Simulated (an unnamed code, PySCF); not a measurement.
# Zinc-blende BAs: properties by level of theory

Reference values: lattice constant a 4.777 Å (measured, room temperature, not corrected to a static lattice; as tabulated in Lucero et al. (2012), arXiv:1111.4515); bulk modulus 142 GPa (measured, temperature not stated, not corrected to a static lattice; as tabulated in PMC11618452 (zinc blende boron arsenide), quoting Tian et al.).

| level (code) | lattice constant a (Å) | bulk modulus (GPa) | cohesive energy (eV/atom) |
|---|---|---|---|
| HSE06 (unnamed code) | 4.772 | 146 | 4.60 |
| PBE0 (unnamed code) | 4.770 | 147 | 4.60 |
| CCSD (PySCF) | 4.759 | 146 | 4.32 |

Differences from the reference values (errors of the level alone only where the reference is corrected to a static lattice):

```csv
level,lattice constant a (%),bulk modulus (%)
HSE06,-0.10,+2.8
PBE0,-0.15,+3.5
CCSD,-0.38,+2.8
```

Nearest: lattice constant a, not ranked (reference at room or unstated temperature); bulk modulus, not ranked (reference at room or unstated temperature).

The unnamed code's density-functional and Hartree–Fock values are scalar-relativistic unless marked +SOC, with PAW data made under PBE.

Differences are worked out from the printed values.

Free atoms are spin-polarised, in the lowest state found; at levels without +SOC their spin–orbit coupling is left out.

Computed values are for the static lattice.

The CCSD row is a composite: local natural orbitals with an MP2 correction, GTH-HF pseudopotentials, and double- and triple-zeta bases on k-meshes up to 4×4×4, extrapolated. What is left of the basis and mesh errors may be as large as its differences from the other rows and from the reference values, so these aren't to be read as those of CCSD itself.

The unnamed code is a program for electronic structure.
